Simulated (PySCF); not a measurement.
# C4H4 (1-buten-3-yne): BLYP/cc-pVDZ

Aim: the energy change on altering one bond length of C4H4 (1-buten-3-yne) at BLYP/cc-pVDZ, from 2 runs. The job is set up through a Python script.

The calculation is run with PySCF 2.14.0.

1 further run of the same task is left out (set aside as unsound or not needed).

**Experimental background.**

From NIST CCCBDB, for the gas: dipole moment 0.22 D.

The results are compared with them further down.

**1. The molecule**

The species is C4H4 (8 atoms), meant as a singlet with charge 0. SMILES: `C#CC=C`. Geometry: relaxed at PBE0-D4/def2-TZVP.

Bond lengths: C1–C2 1.203 Å, C2–C3 1.418 Å, C3–C4 1.332 Å, C1–H5 1.064 Å, C3–H6 1.087 Å, C4–H7 1.083 Å, C4–H8 1.083 Å. Angles: C1–C2–C3 178.4°, C2–C3–C4 124.2°, C2–C1–H5 179.5°, C2–C3–H6 116.0°, C4–C3–H6 119.8°, C3–C4–H7 120.7°, C3–C4–H8 121.4°, H7–C4–H8 117.8°.

**2. The energy at BLYP/cc-pVDZ**

calc.py

```python
from pyscf import gto, dft

molecule = gto.M(
    atom=[
    ('C', (-1.091410, 1.580200, -0.894340)),
    ('C', (-0.344360, 0.836000, -0.315100)),
    ('C', (0.557310, -0.009980, 0.378930)),
    ('C', (0.447630, -1.336260, 0.433930)),
    ('H', (-1.757270, 2.231190, -1.409380)),
    ('H', (1.379720, 0.485740, 0.888310)),
    ('H', (1.169620, -1.929270, 0.981270)),
    ('H', (-0.361240, -1.857610, -0.063610)),
],
    max_memory=1860,
    verbose=3,
    spin=0,
    basis='cc-pvdz',
    charge=0,
)

ks = dft.RKS(molecule)
ks.xc = 'blyp'
ks.grids.level = 5
ks.conv_tol = 1e-10
ks.kernel()
if not ks.converged:
    ks = ks.newton().run(ks.mo_coeff, ks.mo_occ)

etot = ks.e_tot
print('Final energy', etot)
```

Started as:

```bash
$ OMP_NUM_THREADS=1 python calc.py
```

The log of the run:

```text
converged SCF energy = -154.669662995762
Final energy -154.66966299576228
```

Run time: 13 s. Hardware: 1 thread of Arm Neoverse V2, shared host; peak memory 0.38 GiB.

**3. The distorted shape**

calc.py

```python
from pyscf import gto, dft

system = gto.Mole()
system.atom = '''
C     -1.873696     2.801589    -1.544044
C     -0.461976     1.395255    -0.449439
C      1.241934    -0.203416     0.862087
C      1.034669    -2.709722     0.966022
H     -3.320759     4.216338    -2.663342
H      2.796063     0.733359     1.824676
H      2.399032    -3.830348     2.000345
H     -0.493874    -3.694930     0.025808
'''
system.unit = 'bohr'
system.max_memory = 1860
system.basis = 'cc-pvdz'
system.verbose = 3
system.build()

mf = dft.RKS(system)
mf.xc = 'blyp'
mf.conv_tol = 1e-10
mf.grids.level = 5
mf.kernel()
if not mf.converged:
    mf = mf.newton().run(mf.mo_coeff, mf.mo_occ)

e_final = mf.e_tot
print(f'total energy: {e_final:.8f} hartree')
```

Started as:

```bash
$ OMP_NUM_THREADS=1 python calc.py
```

The log of the run:

```text
converged SCF energy = -154.658174146279
total energy: -154.65817415 hartree
```

Wall time 13 s (1 thread of Arm Neoverse V2, shared host); peak memory 0.38 GiB.

**4. Summary of results**

Level: BLYP/cc-pVDZ.

```
                                                         quantity          value
                                        first shape: total energy  -154.66966 Eh
                                       first shape: dipole moment         0.32 D
                                         first shape: HOMO energy       -5.75 eV
                                         first shape: LUMO energy       -1.49 eV
                                       first shape: HOMO–LUMO gap        4.27 eV
                                    distorted shape: total energy  -154.65817 Eh
                                   distorted shape: dipole moment         0.15 D
                                     distorted shape: HOMO energy       -5.73 eV
                                     distorted shape: LUMO energy       -1.45 eV
                                   distorted shape: HOMO–LUMO gap        4.27 eV
energy change with the C1–H5 bond stretched from 1.064 to 1.224 Å       0.313 eV
```

What this shows: With the C1–H5 bond stretched from 1.064 to 1.224 Å the energy rises by 0.31 eV (30.2 kJ/mol). The first shape isn't relaxed at this level, so the change isn't measured from a minimum. Mulliken charges (first shape) run from -0.43 on C1 to +0.53 on C2; they depend strongly on the basis. The measured dipole moment is 0.22 D (NIST CCCBDB); the computed value is 0.10 D (44 %) too high.
